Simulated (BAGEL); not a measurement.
**CO (carbon monoxide): NEVPT2(10,8)/aug-cc-pVTZ (density fitting with cc-pvqz-jkfit)**

What is the vertical ionisation energy of CO (carbon monoxide) at NEVPT2(10,8)/aug-cc-pVTZ (density fitting with cc-pvqz-jkfit)? 

The calculation is run with BAGEL 1.2.2.

2 further runs of the same task are left out: 2 set aside as unsound or not needed. Runs told in other sessions of the task aren't counted.

**Experimental background.**

NIST CCCBDB quotes, for the gas: vertical ionisation energy 14.01 eV.

How close the calculation comes is told below.

### 1 The molecule

CO: 2 atoms, total charge 0, spin state singlet. As SMILES, `[C-]#[O+]`. Geometry: relaxed at PBE0-D4/def2-TZVP.

Bond lengths: C1–O2 1.123 Å.

### 2 The energy at NEVPT2(10,8)/aug-cc-pVTZ (density fitting with cc-pvqz-jkfit)

File calc.json:

```json
{ "bagel": [

{
  "title": "molecule",
  "basis": "aug-cc-pvtz.json",
  "df_basis": "cc-pvqz-jkfit",
  "angstrom": true,
  "geometry": [
    { "atom": "C", "xyz": [    0.479900,   -0.155100,    0.247200 ] },
    { "atom": "O", "xyz": [   -0.479900,    0.155100,   -0.247200 ] }
  ]
},
{
  "title": "hf"
},
{
  "title": "casscf",
  "nstate": 1,
  "nact": 8,
  "nclosed": 2,
  "maxiter": 200,
  "natocc": true
},
{
  "title": "nevpt2",
  "nstate": 1,
  "nact": 8,
  "nclosed": 2,
  "maxiter": 200,
  "natocc": true,
  "ncore": 2
},
{
  "title": "print",
  "file": "orbitals.molden",
  "orbitals": true
}

]}
```

The basis set aug-cc-pVTZ is read from a file made from the Basis Set Exchange's data (not shown).

Started as:

```
$ BAGEL_NUM_THREADS=1 BAGEL calc.json > calc.out
```

The program printed:

```text
* using 1 threads per process

  ===============================================================
  ===============================================================

  *** Geometry ***

  { "atom" : "C", "xyz" : [      0.906880,     -0.293097,      0.467140 ] },
  { "atom" : "O", "xyz" : [     -0.906880,      0.293097,     -0.467140 ] },

  Number of auxiliary basis functions:      212

  Since a DF basis is specified, we compute 2- and 3-index integrals:
    o Being stored without compression. Storage requirement is 0.014 GB

  Number of basis functions:       92
  Number of electrons      :       14

    * METHOD: MOLECULE                             0.05

  *** RHF ***

  === Nuclear Repulsion ===
    22.6117832932

      * DIIS with orbital gradients will be used.

[... 6 lines left out ...]
    * SCF iteration converged.
[... 1 line left out ...]
    * Permanent dipole moment:
[... 22 lines left out ...]
    * Second-order optimization converged. *
[... 5 lines left out ...]
      0  0      -112.77810372     1.07e-02      0.00
      1  0      -112.89858887     3.97e-03      0.00
      2  0      -112.91089324     1.35e-03      0.00
[... 11 lines of this table left out ...]
     14  0 *    -112.91262472     9.36e-11      0.00

     * ci vector, state   0, <S^2> = 0.0000
       22222...    -0.9713933529
       2222.2..     0.0978318615
       222.2.2.     0.0978318615
       222abab.    -0.0673388091
       222baba.    -0.0673388091

    * METHOD: CASSCF                               3.36

    * freezing 2 orbitals

  === DF-NEVPT2 calculation ===

    * 3-index integral transformation done
    * assembly done

      NEVPT2 correlation energy:   -0.2040847921      0.07

          (+0)      0.0000000000
          (+0)'     0.0000000000
          (+1)      0.0000000000
          (+1)'     0.0000000000
          (+2)      0.0000000000
          (-1)      0.0000000000
          (-1)'    -0.0749415813
          (-2)     -0.1291432108

      NEVPT2 total energy:       -113.1167095078

    * METHOD: NEVPT2                               7.40

    * METHOD: PRINT                                0.02

  ===============================================================
```

Run time: 11 s. Hardware: 1 thread of Arm Neoverse V1, shared host; peak memory 0.52 GiB.

### 3 The doublet cation at the same level

File job.json:

```json
{ "bagel": [

{
  "title": "molecule",
  "basis": "aug-cc-pvtz.json",
  "df_basis": "cc-pvqz-jkfit",
  "angstrom": true,
  "geometry": [
    { "atom": "C", "xyz": [    0.479900,   -0.155100,    0.247200 ] },
    { "atom": "O", "xyz": [   -0.479900,    0.155100,   -0.247200 ] }
  ]
},
{
  "title": "hf",
  "charge": 2
},
{
  "title": "casscf",
  "nstate": 1,
  "nact": 8,
  "nclosed": 2,
  "charge": 1,
  "nspin": 1,
  "maxiter": 200,
  "natocc": true
},
{
  "title": "nevpt2",
  "nstate": 1,
  "nact": 8,
  "nclosed": 2,
  "charge": 1,
  "nspin": 1,
  "maxiter": 200,
  "natocc": true,
  "ncore": 2
},
{
  "title": "print",
  "file": "orbitals.molden",
  "orbitals": true
}

]}
```

The basis set aug-cc-pVTZ is read from a file made from the Basis Set Exchange's data (not shown).

Started as:

```
$ BAGEL_NUM_THREADS=1 BAGEL job.json > job.out
```

The program printed:

```text
* using 1 threads per process

  ===============================================================
  ===============================================================

  *** Geometry ***

  { "atom" : "C", "xyz" : [      0.906880,     -0.293097,      0.467140 ] },
  { "atom" : "O", "xyz" : [     -0.906880,      0.293097,     -0.467140 ] },

  Number of auxiliary basis functions:      212

  Since a DF basis is specified, we compute 2- and 3-index integrals:
    o Being stored without compression. Storage requirement is 0.014 GB

  Number of basis functions:       92
  Number of electrons      :       14

    * METHOD: MOLECULE                             0.05

  *** RHF ***

  === Nuclear Repulsion ===
    22.6117832932

      * DIIS with orbital gradients will be used.

[... 6 lines left out ...]
    * SCF iteration converged.
[... 1 line left out ...]
    * Permanent dipole moment:
[... 22 lines left out ...]
    * Second-order optimization converged. *
[... 7 lines left out ...]
      2  0      -112.44573071     1.83e-03      0.00
[... 16 lines of this table left out ...]
     19  0 *    -112.45096381     8.21e-11      0.00

     * ci vector, state   0, <S^2> = 0.7500
       2222a...    -0.9543855456
       222.a2..    -0.1170587218
       22.2a.2.    -0.1170587218
       22baaba.     0.0759832623
       22abaab.     0.0759832623
       222aba..     0.0660581552
       22a2b.a.    -0.0660581552

    * METHOD: CASSCF                               2.12

    * freezing 2 orbitals

  === DF-NEVPT2 calculation ===

    * 3-index integral transformation done
    * assembly done

      NEVPT2 correlation energy:   -0.1684543818      0.07

          (+0)      0.0000000000
          (+0)'     0.0000000000
          (+1)      0.0000000000
          (+1)'     0.0000000000
          (+2)      0.0000000000
          (-1)      0.0000000000
          (-1)'    -0.0662515136
          (-2)     -0.1022028682

      NEVPT2 total energy:       -112.6194181907

    * METHOD: NEVPT2                               7.77

    * METHOD: PRINT                                0.02

  ===============================================================
```

Wall time 11 s (1 thread of Arm Neoverse V1, shared host); peak memory 0.54 GiB.

### 4 Summary of results

Level: NEVPT2(10,8)/aug-cc-pVTZ (density fitting with cc-pvqz-jkfit), 2 core orbitals frozen.

| quantity | value |
| --- | --- |
| singlet CO: total energy | -113.11671 Eh |
| doublet cation: total energy | -112.61942 Eh |
| vertical ionisation energy (to the doublet cation) | 13.532 eV |

Removing an electron at fixed nuclei costs 13.53 eV (1306 kJ/mol). The measured vertical value is 14.01 eV (NIST CCCBDB): this level is 0.48 eV (3 %) too low.
